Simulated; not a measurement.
# BH4+ (singlet): PBE, r2SCAN, PBE0, B3LYP over a scan of the scale of all distances, cc-pVDZ, part 2 of 3

Gaussian basis; cc-pVDZ, all electrons in the functionals. The steps go on from the part before.

## 16. r2SCAN, 1.993

The input, in.yaml:

```yaml
crystal:
  periodic: [false, false, false]
  atoms:
    - {symbol: B, position_ang: [0.000000, 0.000000, 0.000000]}
    - {symbol: H, position_ang: [-0.031057, 1.716822, 1.693717]}
    - {symbol: H, position_ang: [-0.042497, -1.693984, 1.716314]}
    - {symbol: H, position_ang: [0.042497, 1.693984, -1.716314]}
    - {symbol: H, position_ang: [0.031057, -1.716822, -1.693717]}
basis:
  gaussian: {orbitals: cc-pVDZ}
total_charge: 1
magnetization: {spin_polarized: true, initial_magnetization: 0}
hamiltonian: {xc: {name: r2SCAN}}
```

Started as:

```console
> dft run in.yaml --threads 1 --pin off --events-out ev --progress --plain --max-ram 2393MiB
```

What it wrote (excerpt; [...] marks lines left out):

```text
Functional definition: r2SCAN
  name "r2SCAN"
  cite "Furness, Kaplan, Ning, Perdew & Sun, J. Phys. Chem. Lett. 11, 8208 (2020) doi:10.1021/acs.jpclett.0c02405"
  cite "Furness, Kaplan, Ning, Perdew & Sun, J. Phys. Chem. Lett. 11, 9248 (2020) doi:10.1021/acs.jpclett.0c03077"
  parent r2scan
[...]
386 factors; their error is unknown
[...]
mean field -718.13019008 eV, -26.3907977193 hartree, gradient 1.8e-5 eV, S^2 1.765069; 15 other end points of the search recorded, 0 dependent functions left out
reference -718.13020296 eV, -26.3907981927 hartree; 4, 4 occupied and 30, 30 virtual orbitals, 386 factors
Total energy: -718.13020296 eV, -26.3907981927 hartree
```

Run time: 8 s. Hardware: 1 thread of Arm Neoverse V1, shared host.

From the report: ⟨S²⟩ of the determinant 1.765 (pure singlet: 0.00). The determinant is far from a pure spin state, so its energy mixes those of several spin states (harmless only where they are near-degenerate, as at dissociation).

From 1.000: +242.2 kcal/mol.

## 17. r2SCAN, 2.369

The input, in.yaml:

```yaml
crystal:
  periodic: [false, false, false]
  atoms:
    - {symbol: B, position_ang: [0.000000, 0.000000, 0.000000]}
    - {symbol: H, position_ang: [-0.036916, 2.040719, 2.013254]}
    - {symbol: H, position_ang: [-0.050514, -2.013572, 2.040114]}
    - {symbol: H, position_ang: [0.050514, 2.013572, -2.040114]}
    - {symbol: H, position_ang: [0.036916, -2.040719, -2.013254]}
basis:
  gaussian: {orbitals: cc-pVDZ}
total_charge: 1
magnetization: {spin_polarized: true, initial_magnetization: 0}
hamiltonian: {xc: {name: r2SCAN}}
```

Launched as before.

What it wrote (excerpt; [...] marks lines left out):

```text
Functional definition: r2SCAN
  name "r2SCAN"
  cite "Furness, Kaplan, Ning, Perdew & Sun, J. Phys. Chem. Lett. 11, 8208 (2020) doi:10.1021/acs.jpclett.0c02405"
  cite "Furness, Kaplan, Ning, Perdew & Sun, J. Phys. Chem. Lett. 11, 9248 (2020) doi:10.1021/acs.jpclett.0c03077"
  parent r2scan
[...]
386 factors; their error is unknown
[...]
mean field -717.07099140 eV, -26.3518728857 hartree, gradient 2.1e-5 eV, S^2 1.958032; 14 other end points of the search recorded, 0 dependent functions left out
reference -717.07100618 eV, -26.3518734291 hartree; 4, 4 occupied and 30, 30 virtual orbitals, 386 factors
Total energy: -717.07100618 eV, -26.3518734291 hartree
```

Wall time 7.5 s (1 thread of Arm Neoverse V1, shared host).

From the report: ⟨S²⟩ of the determinant 1.958 (pure singlet: 0.00). The determinant is far from a pure spin state, so its energy mixes those of several spin states (harmless only where they are near-degenerate, as at dissociation).

From 1.000: +266.6 kcal/mol.

## 18. PBE0, 0.872

The input, in.yaml:

```yaml
crystal:
  periodic: [false, false, false]
  atoms:
    - {symbol: B, position_ang: [0.000000, 0.000000, 0.000000]}
    - {symbol: H, position_ang: [-0.013588, 0.751164, 0.741054]}
    - {symbol: H, position_ang: [-0.018594, -0.741171, 0.750941]}
    - {symbol: H, position_ang: [0.018594, 0.741171, -0.750941]}
    - {symbol: H, position_ang: [0.013588, -0.751164, -0.741054]}
basis:
  gaussian: {orbitals: cc-pVDZ}
total_charge: 1
hamiltonian: {xc: {name: PBE0}}
output: {forces: true, orbitals: {seedname: orbitals}}
```

Same command.

What it wrote (excerpt; [...] marks lines left out):

```text
Functional definition: PBE0
  name "PBE0"
  cite "Adamo & Barone, J. Chem. Phys. 110, 6158 (1999) doi:10.1063/1.478522"
  cite "Perdew, Burke & Ernzerhof, Phys. Rev. Lett. 77, 3865 (1996) doi:10.1103/PhysRevLett.77.3865"
  parent pbe
[...]
301 factors; integrals over basis functions are off by at most 1.5e-3 eV
[...]
Atom 1 at    -0.013588     0.751164     0.741054 Å, force    -0.068996     3.814168     3.762835 eV/Å
Atom 2 at    -0.018594    -0.741171     0.750941 Å, force    -0.094415    -3.763435     3.813046 eV/Å
Atom 3 at     0.018594     0.741171    -0.750941 Å, force     0.094415     3.763435    -3.813046 eV/Å
Atom 4 at     0.013588    -0.751164    -0.741054 Å, force     0.068996    -3.814168    -3.762835 eV/Å
Dipole moment:     0.000000    -0.000000    -0.000000 e Å
```

It took 0.39 s on 1 thread of Arm Neoverse V1, shared host.

## 19. PBE0, 1.000

The input, in.yaml:

```yaml
crystal:
  periodic: [false, false, false]
  atoms:
    - {symbol: B, position_ang: [0.000000, 0.000000, 0.000000]}
    - {symbol: H, position_ang: [-0.015583, 0.861426, 0.849833]}
    - {symbol: H, position_ang: [-0.021323, -0.849967, 0.861171]}
    - {symbol: H, position_ang: [0.021323, 0.849967, -0.861171]}
    - {symbol: H, position_ang: [0.015583, -0.861426, -0.849833]}
basis:
  gaussian: {orbitals: cc-pVDZ}
total_charge: 1
hamiltonian: {xc: {name: PBE0}}
output: {forces: true, orbitals: {seedname: orbitals}}
```

The command is unchanged.

What it wrote (excerpt; [...] marks lines left out):

```text
Functional definition: PBE0
  name "PBE0"
  cite "Adamo & Barone, J. Chem. Phys. 110, 6158 (1999) doi:10.1063/1.478522"
  cite "Perdew, Burke & Ernzerhof, Phys. Rev. Lett. 77, 3865 (1996) doi:10.1103/PhysRevLett.77.3865"
  parent pbe
[...]
305 factors; integrals over basis functions are off by at most 9.1e-4 eV
[...]
Atom 1 at    -0.015583     0.861426     0.849833 Å, force    -0.003029     0.167434     0.165180 eV/Å
Atom 2 at    -0.021323    -0.849967     0.861171 Å, force    -0.004144    -0.165204     0.167382 eV/Å
Atom 3 at     0.021323     0.849967    -0.861171 Å, force     0.004144     0.165204    -0.167382 eV/Å
Atom 4 at     0.015583    -0.861426    -0.849833 Å, force     0.003029    -0.167434    -0.165180 eV/Å
Dipole moment:     0.000000     0.000000     0.000000 e Å
```

Run time: 0.96 s. Hardware: 1 thread of Arm Neoverse V1, shared host.

## 20. PBE0, 1.105

The input, in.yaml:

```yaml
crystal:
  periodic: [false, false, false]
  atoms:
    - {symbol: B, position_ang: [0.000000, 0.000000, 0.000000]}
    - {symbol: H, position_ang: [-0.017219, 0.951876, 0.939065]}
    - {symbol: H, position_ang: [-0.023562, -0.939213, 0.951594]}
    - {symbol: H, position_ang: [0.023562, 0.939213, -0.951594]}
    - {symbol: H, position_ang: [0.017219, -0.951876, -0.939065]}
basis:
  gaussian: {orbitals: cc-pVDZ}
total_charge: 1
hamiltonian: {xc: {name: PBE0}}
output: {orbitals: {seedname: orbitals}}
```

The command is unchanged.

What it wrote (excerpt; [...] marks lines left out):

```text
Functional definition: PBE0
  name "PBE0"
  cite "Adamo & Barone, J. Chem. Phys. 110, 6158 (1999) doi:10.1063/1.478522"
  cite "Perdew, Burke & Ernzerhof, Phys. Rev. Lett. 77, 3865 (1996) doi:10.1103/PhysRevLett.77.3865"
  parent pbe
[...]
386 factors; their error is unknown
[...]
mean field -727.49694746 eV, -26.7350197039 hartree, gradient 3.7e-5 eV, S^2 0.000000; 0 other end points of the search recorded, 0 dependent functions left out
reference -727.49696674 eV, -26.7350204125 hartree; 4, 4 occupied and 30, 30 virtual orbitals, 386 factors
Total energy: -727.49696674 eV, -26.7350204125 hartree
```

Wall time 0.3 s (1 thread of Arm Neoverse V1, shared host).

From 1.000: +10.9 kcal/mol.

## 21. PBE0, 1.317

The input, in.yaml:

```yaml
crystal:
  periodic: [false, false, false]
  atoms:
    - {symbol: B, position_ang: [0.000000, 0.000000, 0.000000]}
    - {symbol: H, position_ang: [-0.020523, 1.134498, 1.119230]}
    - {symbol: H, position_ang: [-0.028082, -1.119406, 1.134162]}
    - {symbol: H, position_ang: [0.028082, 1.119406, -1.134162]}
    - {symbol: H, position_ang: [0.020523, -1.134498, -1.119230]}
basis:
  gaussian: {orbitals: cc-pVDZ}
total_charge: 1
magnetization: {spin_polarized: true, initial_magnetization: 0}
hamiltonian: {xc: {name: PBE0}}
output: {forces: true, orbitals: {seedname: orbitals}}
```

The command is unchanged.

What it wrote (excerpt; [...] marks lines left out):

```text
Functional definition: PBE0
  name "PBE0"
  cite "Adamo & Barone, J. Chem. Phys. 110, 6158 (1999) doi:10.1063/1.478522"
  cite "Perdew, Burke & Ernzerhof, Phys. Rev. Lett. 77, 3865 (1996) doi:10.1103/PhysRevLett.77.3865"
  parent pbe
[...]
309 factors; integrals over basis functions are off by at most 1.0e-3 eV
[...]
Atom 1 at    -0.020523     1.134498     1.119230 Å, force     0.043501    -2.404691    -2.372329 eV/Å
Atom 2 at    -0.028082    -1.119406     1.134162 Å, force     0.059523     2.372702    -2.403978 eV/Å
Atom 3 at     0.028082     1.119406    -1.134162 Å, force    -0.059523    -2.372702     2.403978 eV/Å
Atom 4 at     0.020523    -1.134498    -1.119230 Å, force    -0.043501     2.404691     2.372329 eV/Å
Dipole moment:    -0.000000    -0.000000    -0.000000 e Å
```

Run time: 0.69 s. Hardware: 1 thread of Arm Neoverse V1, shared host.

From the report: ⟨S²⟩ of the determinant 0.000 (pure singlet: 0.00).

From 1.000: +77.7 kcal/mol.

## 22. PBE0, 1.523

The input, in.yaml:

```yaml
crystal:
  periodic: [false, false, false]
  atoms:
    - {symbol: B, position_ang: [0.000000, 0.000000, 0.000000]}
    - {symbol: H, position_ang: [-0.023733, 1.311952, 1.294296]}
    - {symbol: H, position_ang: [-0.032475, -1.294500, 1.311563]}
    - {symbol: H, position_ang: [0.032475, 1.294500, -1.311563]}
    - {symbol: H, position_ang: [0.023733, -1.311952, -1.294296]}
basis:
  gaussian: {orbitals: cc-pVDZ}
total_charge: 1
magnetization: {spin_polarized: true, initial_magnetization: 0}
hamiltonian: {xc: {name: PBE0}}
output: {orbitals: {seedname: orbitals}}
```

Launched as before.

What it wrote (excerpt; [...] marks lines left out):

```text
Functional definition: PBE0
  name "PBE0"
  cite "Adamo & Barone, J. Chem. Phys. 110, 6158 (1999) doi:10.1063/1.478522"
  cite "Perdew, Burke & Ernzerhof, Phys. Rev. Lett. 77, 3865 (1996) doi:10.1103/PhysRevLett.77.3865"
  parent pbe
[...]
386 factors; their error is unknown
[...]
mean field -721.20139072 eV, -26.5036622610 hartree, gradient 1.7e-5 eV, S^2 0.359441; 6 other end points of the search recorded, 0 dependent functions left out
reference -721.20141358 eV, -26.5036631013 hartree; 4, 4 occupied and 30, 30 virtual orbitals, 386 factors
Total energy: -721.20141358 eV, -26.5036631013 hartree
```

Run time: 1.7 s. Hardware: 1 thread of Arm Neoverse V1, shared host.

From the report: ⟨S²⟩ of the determinant 0.359 (pure singlet: 0.00).

From 1.000: +156.0 kcal/mol.

## 23. PBE0, 1.718

The input, in.yaml:

```yaml
crystal:
  periodic: [false, false, false]
  atoms:
    - {symbol: B, position_ang: [0.000000, 0.000000, 0.000000]}
    - {symbol: H, position_ang: [-0.026772, 1.479930, 1.460013]}
    - {symbol: H, position_ang: [-0.036633, -1.460243, 1.479492]}
    - {symbol: H, position_ang: [0.036633, 1.460243, -1.479492]}
    - {symbol: H, position_ang: [0.026772, -1.479930, -1.460013]}
basis:
  gaussian: {orbitals: cc-pVDZ}
total_charge: 1
magnetization: {spin_polarized: true, initial_magnetization: 0}
hamiltonian: {xc: {name: PBE0}}
output: {orbitals: {seedname: orbitals}}
```

The command is unchanged.

What it wrote (excerpt; [...] marks lines left out):

```text
Functional definition: PBE0
  name "PBE0"
  cite "Adamo & Barone, J. Chem. Phys. 110, 6158 (1999) doi:10.1063/1.478522"
  cite "Perdew, Burke & Ernzerhof, Phys. Rev. Lett. 77, 3865 (1996) doi:10.1103/PhysRevLett.77.3865"
  parent pbe
[...]
386 factors; their error is unknown
[...]
mean field -718.91733503 eV, -26.4197247628 hartree, gradient 7.8e-5 eV, S^2 1.310756; 9 other end points of the search recorded, 0 dependent functions left out
reference -718.91736009 eV, -26.4197256835 hartree; 4, 4 occupied and 30, 30 virtual orbitals, 386 factors
Total energy: -718.91736009 eV, -26.4197256835 hartree
```

Run time: 2.4 s. Hardware: 1 thread of Arm Neoverse V1, shared host.

From the report: ⟨S²⟩ of the determinant 1.311 (pure singlet: 0.00). The determinant is far from a pure spin state, so its energy mixes those of several spin states (harmless only where they are near-degenerate, as at dissociation).

From 1.000: +208.7 kcal/mol.

## 24. PBE0, 1.993

The input, in.yaml:

```yaml
crystal:
  periodic: [false, false, false]
  atoms:
    - {symbol: B, position_ang: [0.000000, 0.000000, 0.000000]}
    - {symbol: H, position_ang: [-0.031057, 1.716822, 1.693717]}
    - {symbol: H, position_ang: [-0.042497, -1.693984, 1.716314]}
    - {symbol: H, position_ang: [0.042497, 1.693984, -1.716314]}
    - {symbol: H, position_ang: [0.031057, -1.716822, -1.693717]}
basis:
  gaussian: {orbitals: cc-pVDZ}
total_charge: 1
magnetization: {spin_polarized: true, initial_magnetization: 0}
hamiltonian: {xc: {name: PBE0}}
output: {orbitals: {seedname: orbitals}}
```

The command is unchanged.

What it wrote (excerpt; [...] marks lines left out):

```text
Functional definition: PBE0
  name "PBE0"
  cite "Adamo & Barone, J. Chem. Phys. 110, 6158 (1999) doi:10.1063/1.478522"
  cite "Perdew, Burke & Ernzerhof, Phys. Rev. Lett. 77, 3865 (1996) doi:10.1103/PhysRevLett.77.3865"
  parent pbe
[...]
386 factors; their error is unknown
[...]
mean field -717.37203006 eV, -26.3629358524 hartree, gradient 1.9e-5 eV, S^2 1.862574; 8 other end points of the search recorded, 0 dependent functions left out
reference -717.37205902 eV, -26.3629369168 hartree; 4, 4 occupied and 30, 30 virtual orbitals, 386 factors
Total energy: -717.37205902 eV, -26.3629369168 hartree
```

Wall time 2.1 s (1 thread of Arm Neoverse V1, shared host).

From the report: ⟨S²⟩ of the determinant 1.863 (pure singlet: 0.00). The determinant is far from a pure spin state, so its energy mixes those of several spin states (harmless only where they are near-degenerate, as at dissociation).

From 1.000: +244.3 kcal/mol.

## 25. PBE0, 2.369

The input, in.yaml:

```yaml
crystal:
  periodic: [false, false, false]
  atoms:
    - {symbol: B, position_ang: [0.000000, 0.000000, 0.000000]}
    - {symbol: H, position_ang: [-0.036916, 2.040719, 2.013254]}
    - {symbol: H, position_ang: [-0.050514, -2.013572, 2.040114]}
    - {symbol: H, position_ang: [0.050514, 2.013572, -2.040114]}
    - {symbol: H, position_ang: [0.036916, -2.040719, -2.013254]}
basis:
  gaussian: {orbitals: cc-pVDZ}
total_charge: 1
magnetization: {spin_polarized: true, initial_magnetization: 0}
hamiltonian: {xc: {name: PBE0}}
output: {orbitals: {seedname: orbitals}}
```

Same command.

What it wrote (excerpt; [...] marks lines left out):

```text
Functional definition: PBE0
  name "PBE0"
  cite "Adamo & Barone, J. Chem. Phys. 110, 6158 (1999) doi:10.1063/1.478522"
  cite "Perdew, Burke & Ernzerhof, Phys. Rev. Lett. 77, 3865 (1996) doi:10.1103/PhysRevLett.77.3865"
  parent pbe
[...]
386 factors; their error is unknown
[...]
mean field -716.52557488 eV, -26.3318291983 hartree, gradient 1.6e-5 eV, S^2 1.977170; 8 other end points of the search recorded, 0 dependent functions left out
reference -716.52560856 eV, -26.3318304360 hartree; 4, 4 occupied and 30, 30 virtual orbitals, 386 factors
Total energy: -716.52560856 eV, -26.3318304360 hartree
```

It took 1.9 s on 1 thread of Arm Neoverse V1, shared host.

From the report: ⟨S²⟩ of the determinant 1.977 (pure singlet: 0.00). The determinant is far from a pure spin state, so its energy mixes those of several spin states (harmless only where they are near-degenerate, as at dissociation).

From 1.000: +263.9 kcal/mol.

## 26. B3LYP, 0.872

The input, in.yaml:

```yaml
crystal:
  periodic: [false, false, false]
  atoms:
    - {symbol: B, position_ang: [0.000000, 0.000000, 0.000000]}
    - {symbol: H, position_ang: [-0.013588, 0.751164, 0.741054]}
    - {symbol: H, position_ang: [-0.018594, -0.741171, 0.750941]}
    - {symbol: H, position_ang: [0.018594, 0.741171, -0.750941]}
    - {symbol: H, position_ang: [0.013588, -0.751164, -0.741054]}
basis:
  gaussian: {orbitals: cc-pVDZ}
total_charge: 1
hamiltonian: {xc: {name: B3LYP}}
```

The command is unchanged.

What it wrote (excerpt; [...] marks lines left out):

```text
Functional definition: B3LYP
  name "B3LYP"
  cite "Stephens, Devlin, Chabalowski & Frisch, J. Phys. Chem. 98, 11623 (1994) doi:10.1021/j100096a001"
  cite "Becke, Phys. Rev. A 38, 3098 (1988) doi:10.1103/PhysRevA.38.3098"
  cite "Lee, Yang & Parr, Phys. Rev. B 37, 785 (1988) doi:10.1103/PhysRevB.37.785"
  cite "Vosko, Wilk & Nusair, Can. J. Phys. 58, 1200 (1980) doi:10.1139/p80-159"
[...]
386 factors; their error is unknown
[...]
mean field -727.83918554 eV, -26.7475967216 hartree, gradient 1.3e-5 eV, S^2 0.000000; 0 other end points of the search recorded, 0 dependent functions left out
reference -727.83934445 eV, -26.7476025614 hartree; 4, 4 occupied and 30, 30 virtual orbitals, 386 factors
Total energy: -727.83934445 eV, -26.7476025614 hartree
```

It took 0.3 s on 1 thread of Arm Neoverse V1, shared host.

## 27. B3LYP, 1.000

The input, in.yaml:

```yaml
crystal:
  periodic: [false, false, false]
  atoms:
    - {symbol: B, position_ang: [0.000000, 0.000000, 0.000000]}
    - {symbol: H, position_ang: [-0.015583, 0.861426, 0.849833]}
    - {symbol: H, position_ang: [-0.021323, -0.849967, 0.861171]}
    - {symbol: H, position_ang: [0.021323, 0.849967, -0.861171]}
    - {symbol: H, position_ang: [0.015583, -0.861426, -0.849833]}
basis:
  gaussian: {orbitals: cc-pVDZ}
total_charge: 1
hamiltonian: {xc: {name: B3LYP}}
```

Same command.

What it wrote (excerpt; [...] marks lines left out):

```text
Functional definition: B3LYP
  name "B3LYP"
  cite "Stephens, Devlin, Chabalowski & Frisch, J. Phys. Chem. 98, 11623 (1994) doi:10.1021/j100096a001"
  cite "Becke, Phys. Rev. A 38, 3098 (1988) doi:10.1103/PhysRevA.38.3098"
  cite "Lee, Yang & Parr, Phys. Rev. B 37, 785 (1988) doi:10.1103/PhysRevB.37.785"
  cite "Vosko, Wilk & Nusair, Can. J. Phys. 58, 1200 (1980) doi:10.1139/p80-159"
[...]
386 factors; their error is unknown
[...]
mean field -729.37759712 eV, -26.8041323042 hartree, gradient 2.1e-5 eV, S^2 0.000000; 0 other end points of the search recorded, 0 dependent functions left out
reference -729.37776280 eV, -26.8041383930 hartree; 4, 4 occupied and 30, 30 virtual orbitals, 386 factors
Total energy: -729.37776280 eV, -26.8041383930 hartree
```

Wall time 0.79 s (1 thread of Arm Neoverse V1, shared host).

## 28. B3LYP, 1.105

The input, in.yaml:

```yaml
crystal:
  periodic: [false, false, false]
  atoms:
    - {symbol: B, position_ang: [0.000000, 0.000000, 0.000000]}
    - {symbol: H, position_ang: [-0.017219, 0.951876, 0.939065]}
    - {symbol: H, position_ang: [-0.023562, -0.939213, 0.951594]}
    - {symbol: H, position_ang: [0.023562, 0.939213, -0.951594]}
    - {symbol: H, position_ang: [0.017219, -0.951876, -0.939065]}
basis:
  gaussian: {orbitals: cc-pVDZ}
total_charge: 1
hamiltonian: {xc: {name: B3LYP}}
```

Launched as before.

What it wrote (excerpt; [...] marks lines left out):

```text
Functional definition: B3LYP
  name "B3LYP"
  cite "Stephens, Devlin, Chabalowski & Frisch, J. Phys. Chem. 98, 11623 (1994) doi:10.1021/j100096a001"
  cite "Becke, Phys. Rev. A 38, 3098 (1988) doi:10.1103/PhysRevA.38.3098"
  cite "Lee, Yang & Parr, Phys. Rev. B 37, 785 (1988) doi:10.1103/PhysRevB.37.785"
  cite "Vosko, Wilk & Nusair, Can. J. Phys. 58, 1200 (1980) doi:10.1139/p80-159"
[...]
386 factors; their error is unknown
[...]
mean field -728.92462432 eV, -26.7874858609 hartree, gradient 3.0e-5 eV, S^2 0.000000; 0 other end points of the search recorded, 0 dependent functions left out
reference -728.92479701 eV, -26.7874922072 hartree; 4, 4 occupied and 30, 30 virtual orbitals, 386 factors
Total energy: -728.92479701 eV, -26.7874922072 hartree
```

Run time: 0.33 s. Hardware: 1 thread of Arm Neoverse V1, shared host.

From 1.000: +10.4 kcal/mol.

## 29. B3LYP, 1.317

The input, in.yaml:

```yaml
crystal:
  periodic: [false, false, false]
  atoms:
    - {symbol: B, position_ang: [0.000000, 0.000000, 0.000000]}
    - {symbol: H, position_ang: [-0.020523, 1.134498, 1.119230]}
    - {symbol: H, position_ang: [-0.028082, -1.119406, 1.134162]}
    - {symbol: H, position_ang: [0.028082, 1.119406, -1.134162]}
    - {symbol: H, position_ang: [0.020523, -1.134498, -1.119230]}
basis:
  gaussian: {orbitals: cc-pVDZ}
total_charge: 1
magnetization: {spin_polarized: true, initial_magnetization: 0}
hamiltonian: {xc: {name: B3LYP}}
```

Launched as before.

What it wrote (excerpt; [...] marks lines left out):

```text
Functional definition: B3LYP
  name "B3LYP"
  cite "Stephens, Devlin, Chabalowski & Frisch, J. Phys. Chem. 98, 11623 (1994) doi:10.1021/j100096a001"
  cite "Becke, Phys. Rev. A 38, 3098 (1988) doi:10.1103/PhysRevA.38.3098"
  cite "Lee, Yang & Parr, Phys. Rev. B 37, 785 (1988) doi:10.1103/PhysRevB.37.785"
  cite "Vosko, Wilk & Nusair, Can. J. Phys. 58, 1200 (1980) doi:10.1139/p80-159"
[...]
386 factors; their error is unknown
[...]
mean field -726.08884401 eV, -26.6832728565 hartree, gradient 1.7e-5 eV, S^2 0.000000; 1 other end points of the search recorded, 0 dependent functions left out
reference -726.08903184 eV, -26.6832797592 hartree; 4, 4 occupied and 30, 30 virtual orbitals, 386 factors
Total energy: -726.08903184 eV, -26.6832797592 hartree
```

Wall time 0.6 s (1 thread of Arm Neoverse V1, shared host).

From the report: ⟨S²⟩ of the determinant 0.000 (pure singlet: 0.00).

From 1.000: +75.8 kcal/mol.

## 30. B3LYP, 1.523

The input, in.yaml:

```yaml
crystal:
  periodic: [false, false, false]
  atoms:
    - {symbol: B, position_ang: [0.000000, 0.000000, 0.000000]}
    - {symbol: H, position_ang: [-0.023733, 1.311952, 1.294296]}
    - {symbol: H, position_ang: [-0.032475, -1.294500, 1.311563]}
    - {symbol: H, position_ang: [0.032475, 1.294500, -1.311563]}
    - {symbol: H, position_ang: [0.023733, -1.311952, -1.294296]}
basis:
  gaussian: {orbitals: cc-pVDZ}
total_charge: 1
magnetization: {spin_polarized: true, initial_magnetization: 0}
hamiltonian: {xc: {name: B3LYP}}
```

Same command.

What it wrote (excerpt; [...] marks lines left out):

```text
Functional definition: B3LYP
  name "B3LYP"
  cite "Stephens, Devlin, Chabalowski & Frisch, J. Phys. Chem. 98, 11623 (1994) doi:10.1021/j100096a001"
  cite "Becke, Phys. Rev. A 38, 3098 (1988) doi:10.1103/PhysRevA.38.3098"
  cite "Lee, Yang & Parr, Phys. Rev. B 37, 785 (1988) doi:10.1103/PhysRevB.37.785"
  cite "Vosko, Wilk & Nusair, Can. J. Phys. 58, 1200 (1980) doi:10.1139/p80-159"
[...]
386 factors; their error is unknown
[...]
mean field -722.77576396 eV, -26.5615194106 hartree, gradient 5.0e-6 eV, S^2 0.294245; 7 other end points of the search recorded, 0 dependent functions left out
reference -722.77596298 eV, -26.5615267245 hartree; 4, 4 occupied and 30, 30 virtual orbitals, 386 factors
Total energy: -722.77596298 eV, -26.5615267245 hartree
```

It took 2.1 s on 1 thread of Arm Neoverse V1, shared host.

From the report: ⟨S²⟩ of the determinant 0.294 (pure singlet: 0.00).

From 1.000: +152.2 kcal/mol.

[end of part 2 of 3]
